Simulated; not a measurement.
With the unnamed program at the PBEsol level (PAW), Re in the hcp (Mg type) structure (P6_3/mmc) relaxes to a = 2.751 Å, c = 4.442 Å. Re has 12 nearest neighbours from 2.73 Å (anticuboctahedral).

Electronic character: metallic (no gap).

An equation-of-state fit gives a bulk modulus of 391 GPa. The relaxed-ion elastic constants in GPa are C11 = 645, C12 = 289, C13 = 237, C33 = 704, C44 = 173. The elastic constants imply a Debye temperature near 402 K.

Measured, for comparison: V (Å³/atom) 14.62 [static lattice; 0 K; as given in K. Lejaeghere, V. Van Speybroeck, G. Van Oost et al., Critical reviews in solid state and materials sciences (2013), arXiv:1204.2733] against 14.56; B₀ (GPa) 369 [static lattice; 0 K; as given in Vázquez-Parga, Fernández-Martínez, Viñes, J. Chem. Theory Comput. (2023), doi:10.1021/acs.jctc.3c00612] against 391; C11 (GPa) 616 [temperature not stated; as given in Michael J. Mehl, Dimitrios A. Papaconstantopoulos, Physical review. B, Condensed matter (1996), arXiv:mtrl-th/9602003] against 645. The calculation is for a static lattice.

Symmetry was held in the PBEsol relaxation. No spin polarisation was allowed. As this level gives no gap, shear constants depend on the k-mesh and smearing (Fermi–Dirac, 0.1 eV here). Axis ratios of metals converge slowly with the k-mesh, so a and c are less sure than the volume. Spin–orbit coupling is left out wherever it is not named.

Potentials: the later of the program's two PAW sets.
